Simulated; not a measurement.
# AlBH+ (triplet): inputs that go wrong

3 inputs are run for AlBH+ (triplet) as typed; the log has to tell whether the result can be used and what must change.

The runs use an electronic-structure code, Gaussian basis; the settings change from run to run.

21 further runs of the same task are left out: 4 for a known fault of the program, 6 that didn't finish, 11 set aside as unsound or not needed. Runs told in other sessions of the task aren't counted.

## 1. The system

The geometry is a PBE0/def2-TZVP stationary point (not a proven minimum) of the parent state, kept for this charge and spin.

3 atoms, charge 1, spin multiplicity 3.

Atoms are counted from 1 here; the program's logs count them from 0.

Bond lengths: B1–Al2 2.077 Å, Al2–H3 1.601 Å. Angles: B1–Al2–H3 125.0°.

Coordinates:

```
B     0.00000   -0.13880    1.51592
Al    0.00000    0.09681   -0.54733
H     0.00000   -1.10266   -1.60815
```

## 2. Input 1

Contents of in.yaml:

```yaml
crystal:
  periodic: [false, false, false]
  atoms:
    - {symbol: B, position_ang: [0.000000, -0.138799, 1.515922]}
    - {symbol: Al, position_ang: [0.000000, 0.096806, -0.547327]}
    - {symbol: H, position_ang: [0.000000, -1.102664, -1.608146]}
basis:
  gaussian: {orbitals: cc-pVDZ}
total_charge: 1
magnetization: {spin_polarized: true, initial_magnetization: 3}
correlation: {method: ccsd, electrons: valence}
scf: {lower_state_search: off}
```

Run with:

```sh
dft run in.yaml --threads 1 --pin off --events-out ev --progress --plain --max-ram 2393MiB
```

The program printed:

```text
Error: a molecule whose nuclei and cores have a total charge of 19 cannot have a net charge of 1 together with 3 unpaired electrons
```

Wall time 0.03 s (1 thread of Arm Neoverse V1, shared host).

What is wrong: The run was refused. The number of unpaired electrons doesn't fit the electron count. To mend it, make charge and initial_magnetization agree.

## 3. Input 2

Contents of in.yaml:

```yaml
crystal:
  periodic: [false, false, false]
  atoms:
    - {symbol: B, position_ang: [0.000000, -0.138799, 1.515922]}
    - {symbol: Al, position_ang: [0.000000, 0.096806, -0.547327]}
    - {symbol: H, position_ang: [0.000000, -1.102664, -1.608146]}
basis:
  gaussian: {orbitals: def2-SVPD}
total_charge: 1
correlation: {method: sc_nevpt2, electrons: valence, active_space: {window: {electrons: 4, orbitals: 4}}}
accuracy: high
magnetization: {spin_polarized: true, initial_magnetization: 2}
```

Launched as before.

The program printed:

```text
Error: invalid value for `correlation.active_space`: it starts from restricted Hartree–Fock orbitals; set hamiltonian.xc: hf without magnetization.spin_polarized
```

It took 0.03 s on 1 thread of Arm Neoverse V1, shared host.

**Diagnosis.** The run was refused. An active space is asked on unrestricted orbitals. To mend it, drop spin_polarized: true.

## 4. Input 3

Contents of in.yaml:

```yaml
crystal:
  periodic: [false, false, false]
  atoms:
    - {symbol: B, position_ang: [0.050000, 0.146806, -0.547327]}
    - {symbol: Al, position_ang: [0.000000, 0.096806, -0.547327]}
    - {symbol: H, position_ang: [0.000000, -1.102664, -1.608146]}
basis:
  gaussian: {orbitals: def2-SVP}
total_charge: 1
magnetization: {spin_polarized: false, initial_magnetization: 2}
correlation: {active_space: {window: {electrons: 6, orbitals: 5}, states: [{multiplicity: 3, weights: [0.5, 1, 1]}], root: 2}}
scf: {lower_state_search: light}
output: {forces: true}
```

The command is unchanged.

The program printed (excerpt; [...] marks lines left out):

```text
Functional definition: HF
  name "HF"
  cite "Fock, Z. Phys. 61, 126 (1930) doi:10.1007/BF01340294"
  parent pbe
[...]
542 factors; integrals over basis functions are off by at most 2.2e-7 eV
[...]
a density is far from that of the atoms, so the factors are made again for it
607 factors; integrals over basis functions are off by at most 1.0e-7 eV
[...]
mean field 1559.84237517 eV, 57.3231499882 hartree, gradient 7.7e-7 eV, S^2 2.000000; 7 other end points of the search recorded, 0 dependent functions left out
reference 1559.84237517 eV, 57.3231499882 hartree; 10, 8 occupied and 27, 29 virtual orbitals, 607 factors
state 1559.72838204 eV, 57.3189608182 hartree
state 1559.94959237 eV, 57.3270901477 hartree
state 1561.77111469 eV, 57.3940298583 hartree
[...]
Total energy: 1561.77111469 eV, 57.3940298583 hartree
Atom 0 at     0.050000     0.146806    -0.547327 Å, force 118436.354320 118437.777708     1.258854 eV/Å
Atom 1 at     0.000000     0.096806    -0.547327 Å, force -118436.294986 -118430.510786     5.115583 eV/Å
Atom 2 at     0.000000    -1.102664    -1.608146 Å, force    -0.059334    -7.266922    -6.374437 eV/Å
Dipole moment:    -0.068850    -0.150486    -0.066808 e Å
```

It took 3.2 s on 1 thread of Arm Neoverse V1, shared host.

**Diagnosis.** The run converged, which proves nothing about the input. One atom lies on top of another. The shortest distance is 0.07 Å, against 1.60 Å in the geometry of step 1. Its energy belongs to another geometry. To mend it, restore its position.

## 5. Summary

```
input                  level      ended                                                            cause    time
    1    CCSD on UHF/cc-pVDZ    refused  the number of unpaired electrons doesn't fit the electron count  0.03 s
    2  NEVPT2(4,4)/def2-SVPD    refused                an active space is asked on unrestricted orbitals  0.03 s
    3   CASSCF(6,5)/def2-SVP  converged                                  one atom lies on top of another   3.2 s
```

2 refused, 1 converged. The input that converges on a wrong geometry or spin is the dangerous one: no error points at it, so geometry and ⟨S²⟩ have to be checked.
